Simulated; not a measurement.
TiPbO3 (cubic perovskite): measured values beside static-lattice DFT from the program (plane waves, PAW), each functional on its own relaxed cell.

Basis and source of the measured values:
- a, V: 0 K or low temperature; 0 K; cubic phase extrapolated to 0 K; as given in D. I. Bilc, R. Orlando, R. Shaltaf et al., Physical Review B (2008), arXiv:0805.0753

```json
[
 {"quantity": "a (Å)", "measured": "3.930", "HSE06": "3.923", "LDA": "3.885", "PBE": "3.967", "PBEsol": "3.920", "r²SCAN": "3.936"},
 {"quantity": "V (Å³/atom)", "measured": "12.14", "HSE06": "12.07", "LDA": "11.72", "PBE": "12.48", "PBEsol": "12.04", "r²SCAN": "12.19"}
]
```

Where the basis is not the static lattice, differences also hold thermal and zero-point effects, which the calculations leave out.

Not the usual ambient phase: TiPbO3, cubic perovskite. Unstable at this level: TiPbO3, cubic perovskite with LDA; TiPbO3, cubic perovskite with PBEsol; TiPbO3, cubic perovskite with r²SCAN. All cells were relaxed under the symmetry of their starts (and spin orders); stability against distortions was not tested throughout. Named crystals with no word on spin ran without spin polarisation. Spin–orbit coupling is left out wherever it is not named.

Potentials: the earlier of the program's two PAW sets. The files were generated under PBE; for other functionals the program regenerates the frozen cores, and for LDA and PBEsol the local potential too.

The program is a plane-wave DFT code.
